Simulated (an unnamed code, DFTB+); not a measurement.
## How well does each level of theory give the lattice parameter c of rhombohedral A7 Bi?

Reference value: 11.796 Å (measured, low temperature, zero-point motion not removed, hexagonal setting; as tabulated in Arnaud et al. (2016), arXiv:1602.08959).

```
level (code)              value (Å)
------------------------  ---------
GFN2-xTB as cut by DFTB+     12.718
LDA (unnamed code)                    [?]
PBE (unnamed code)                 12.195
HSE06-D3(BJ) (unnamed code)        11.551
Hartree–Fock (unnamed code)        22.722
```

Question: Some entries are withheld; supply them.

Answer: 
- LDA (unnamed code), value (Å): 11.501

Differences against the reference: GFN2-xTB as cut by DFTB+ +7.82 %, LDA -2.50 %, PBE +3.38 %, HSE06-D3(BJ) -2.08 %, Hartree–Fock +93 %.

Of the ranked levels HSE06-D3(BJ) (-2.08 %) comes nearest. Among them Hartree–Fock (+93 %) misses by most: its layers come apart, and the energy is then nearly flat along c, so its value shows where the relaxation stopped, not a well-defined minimum. Every ranked level misses the reference by more than 1 %. Even the nearest is off by 2.08 %.

The measured value isn't corrected to a static lattice, so vibrations enter the comparison.  Density-functional levels without +SOC have no spin–orbit coupling. GFN2-xTB as cut by DFTB+: the method was fitted mainly to molecules. GFN2-xTB as cut by DFTB+: codes differ in how they cut the long-range tail of xTB's charge interaction in a crystal, so the value belongs to this code. LDA: LDA has no dispersion term either, though it tends to give short spacings of layers, chains or molecules. PBE, Hartree–Fock: the cell comes from a level without a dispersion term, which matters for the spacing of layers, chains or molecules. Cutoffs and k meshes differ between the levels. The unnamed code's density-functional and Hartree–Fock values are scalar-relativistic unless marked +SOC, with PAW data made under PBE.

Differences are worked out from the printed values.
